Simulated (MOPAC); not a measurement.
MOPAC input (PM6):

```
PM6 FORCE THERMO(298,298) PRECISE LET CHARGE=-1 GEO-OK AUX(PRECISION=9) THREADS=1
C4H5

C    -0.01110907 1   -0.74215961 1    0.89425627 1
C    -0.00061136 1    0.61196032 1    0.87038163 1
C    -0.00220560 1   -0.81867579 1   -0.66497203 1
C     0.00962790 1    0.74466236 1   -0.64831106 1
H     0.00102197 1    1.38816439 1    1.57579272 1
H    -0.89087980 1   -1.26818475 1   -1.09470272 1
H     0.88464534 1   -1.28174015 1   -1.08391123 1
H     0.90334320 1    1.19947135 1   -1.07763628 1
H    -0.87176579 1    1.21302971 1   -1.08842837 1
```

Output:

```
 *******************************************************************************
 **                                                                           **
 **                              MOPAC v23.2.5                                **
 **                                                                           **
 *******************************************************************************
 ** MOPAC's Digital Object Identifier: https://doi.org/10.5281/zenodo.6511958 **
 **                                                                           **
 ** Please cite the open-source release paper for use of this MOPAC version:  **
 ** J. E. Moussa and J. J. P. Stewart (2026)                                  **
 ** MOPAC: An open-source semiempirical molecular orbital program             **
 ** J. Open Source Softw., 11(119), 8025, https://doi.org/10.21105/joss.08025 **
 *******************************************************************************

                              PM6 CALCULATION RESULTS

 *******************************************************************************
 *  PM6        - The PM6 Hamiltonian to be used
 *  GEO-OK     - OVERRIDE INTERATOMIC DISTANCE AND OTHER SAFETY CHECKS
 *
 *
 *
 *                 CHARGE ON SYSTEM = -1
 *
 *
 *
 *  LET        - OVERRIDE SOME SAFETY CHECKS
 *  PRECISE    - TIGHTER CRITERIA TO BE USED
 *  FORCE      - FORCE CALCULATION SPECIFIED
 *  AUX        - OUTPUT AUXILIARY INFORMATION
 *  THERMO     - THERMODYNAMIC QUANTITIES TO BE CALCULATED
 *******************************************************************************
PM6 FORCE THERMO(298,298) PRECISE LET CHARGE=-1 GEO-OK AUX(PRECISION=9) THREADS=1
 C4H5

   ATOM   CHEMICAL          X               Y               Z
  NUMBER   SYMBOL      (ANGSTROMS)     (ANGSTROMS)     (ANGSTROMS)

     1       C         -0.01110907  *  -0.74215961  *   0.89425627  *
     2       C         -0.00061136  *   0.61196032  *   0.87038163  *
     3       C         -0.00220560  *  -0.81867579  *  -0.66497203  *
     4       C          0.00962790  *   0.74466236  *  -0.64831106  *
     5       H          0.00102197  *   1.38816439  *   1.57579272  *
     6       H         -0.89087980  *  -1.26818475  *  -1.09470272  *
     7       H          0.88464534  *  -1.28174015  *  -1.08391123  *
     8       H          0.90334320  *   1.19947135  *  -1.07763628  *
     9       H         -0.87176579  *   1.21302971  *  -1.08842837  *

          CARTESIAN COORDINATES

    NO.       ATOM           X           Y           Z

     1         C         -0.0111     -0.7422      0.8943
     2         C         -0.0006      0.6120      0.8704
     3         C         -0.0022     -0.8187     -0.6650
     4         C          0.0096      0.7447     -0.6483
     5         H          0.0010      1.3882      1.5758
     6         H         -0.8909     -1.2682     -1.0947
     7         H          0.8846     -1.2817     -1.0839
     8         H          0.9033      1.1995     -1.0776
     9         H         -0.8718      1.2130     -1.0884
[...]
 FORCE CONSTANT      8.0094         C 2 -- H 5         +10.5% ( 50.2%)     38.1%

 VIBRATION         17    7A"         ATOM PAIR     ENERGY CONTRIBUTION    RADIAL
 FREQUENCY          2685.56         C 4 -- H 9         +43.8% ( 68.8%)     98.1%
 TRANSITION DIPOLE   0.0707         C 4 -- H 8         +43.8% ( 68.8%)     98.1%
 TRAVEL (Ang.)       0.2462         C 3 -- H 6          +4.8% ( 22.8%)     98.2%
 REDUCED MASS        0.4142         C 3 -- H 7          +4.8% ( 22.8%)     98.2%
 EFFECTIVE MASS      1.4598
 FORCE CONSTANT      1.7599

 VIBRATION         18    8A"         ATOM PAIR     ENERGY CONTRIBUTION    RADIAL
 FREQUENCY          2722.25         C 3 -- H 7         +44.0% ( 68.6%)     98.1%
 TRANSITION DIPOLE   0.1102         C 3 -- H 6         +44.0% ( 68.6%)     98.1%
 TRAVEL (Ang.)       0.2434         C 4 -- H 9          +4.7% ( 22.3%)     98.0%
 REDUCED MASS        0.4182         C 4 -- H 8          +4.7% ( 22.3%)     98.0%
 EFFECTIVE MASS      1.4840
 FORCE CONSTANT      1.8258

 VIBRATION         19   11A'         ATOM PAIR     ENERGY CONTRIBUTION    RADIAL
 FREQUENCY          2747.52         C 4 -- H 9         +48.9% ( 69.0%)     97.3%
 TRANSITION DIPOLE   0.0161         C 4 -- H 8         +48.9% ( 69.0%)     97.3%
 TRAVEL (Ang.)       0.2267         C 1 -- C 4          +0.5% (  7.2%)     99.1%
 REDUCED MASS        0.4776         C 3 -- C 4          +0.5% (  7.1%)     59.8%
 EFFECTIVE MASS      1.2196
 FORCE CONSTANT      2.1240

 VIBRATION         20   12A'         ATOM PAIR     ENERGY CONTRIBUTION    RADIAL
 FREQUENCY          2769.34         C 3 -- H 6         +49.0% ( 69.1%)     97.1%
 TRANSITION DIPOLE   0.2274         C 3 -- H 7         +49.0% ( 69.1%)     97.1%
 TRAVEL (Ang.)       0.2258         C 2 -- C 3          +0.5% (  7.1%)     98.5%
 REDUCED MASS        0.4778         C 1 -- C 3          +0.5% (  6.9%)     36.5%
 EFFECTIVE MASS      1.2174
 FORCE CONSTANT      2.1588

 VIBRATION         21   13A'         ATOM PAIR     ENERGY CONTRIBUTION    RADIAL
 FREQUENCY          2824.98         C 2 -- H 5         +95.7% ( 99.9%)    100.0%
 TRANSITION DIPOLE   0.4817         C 1 -- C 2          +1.4% ( 12.3%)     59.0%
 TRAVEL (Ang.)       0.1603         C 2 -- C 3          +1.4% ( 12.2%)     98.9%
 REDUCED MASS        0.9287         C 2 -- C 4          +1.4% ( 12.1%)     35.6%
 EFFECTIVE MASS      1.4589
 FORCE CONSTANT      4.3667

      SYMMETRY NUMBER FOR POINT-GROUP Cs  =  1

          SYSTEM IS A GROUND STATE

 C4H5

          MOLECULE IS NOT LINEAR

          THERE ARE 21 GENUINE VIBRATIONS IN THIS SYSTEM
          THIS THERMODYNAMICS CALCULATION IS LIMITED TO
          MOLECULES WHICH HAVE NO INTERNAL ROTATIONS

                    CALCULATED THERMODYNAMIC PROPERTIES
                                          *
   TEMP. (K)   PARTITION FUNCTION   H.O.F.    ENTHALPY  HEAT CAPACITY ENTROPY
                                   KCAL/MOL   CAL/MOLE    CAL/K/MOL  CAL/K/MOL

 298.00  VIB.     0.1464D+01                   619.0346     7.1813     2.8354
         ROT.     0.2442D+05                   888.2803     2.9808    23.0580
         INT.     0.3577D+05                  1507.3149    10.1621    25.8934
         TRA.     0.3739D+27                  1480.4672     4.9680    37.8280
         TOT.                       75.182    2987.7820    15.1301    63.7214

   *: NOTE: HEATS OF FORMATION ARE RELATIVE TO THE
            ELEMENTS IN THEIR STANDARD STATE AT 298K
              (=  Standard Enthalpy of Formation).

            Hvib:  Zero-point energy is not included.
                   frequencies of less than zero cm-1 are not included.
            Hrot = (3/2)RT
            Htra = (3/2)RT + pV = (5/2)RT

            Heat capacity is Cp, not Cv

          For more information, see: HTTP://OpenMOPAC.net/Manual/thermochemistry.html

           FORCE CONSTANT IN CARTESIAN COORDINATES (Millidynes/A)

    ATOM   CHEMICAL       X               Y               Z
   NUMBER   SYMBOL  FORCE CONSTANT  FORCE CONSTANT  FORCE CONSTANT

      1       C        9.679779        4.275602        0.769574
      2       C       11.101606        7.335500        1.717346
      3       C        6.570182        5.043222        6.327657
      4       C        6.613873        6.350674        6.323744
      5       H        2.656395        2.436915        0.283171
      6       H        1.309323        1.141534        2.962407
      7       H        1.309324        1.141537        2.962402
      8       H        1.343907        1.182835        2.897939
      9       H        1.343908        1.182832        2.897940

 **********************
 *                    *
 * JOB ENDED NORMALLY *
 *                    *
 **********************

 == MOPAC DONE ==
```

The dipole moment of an ion depends on the origin.
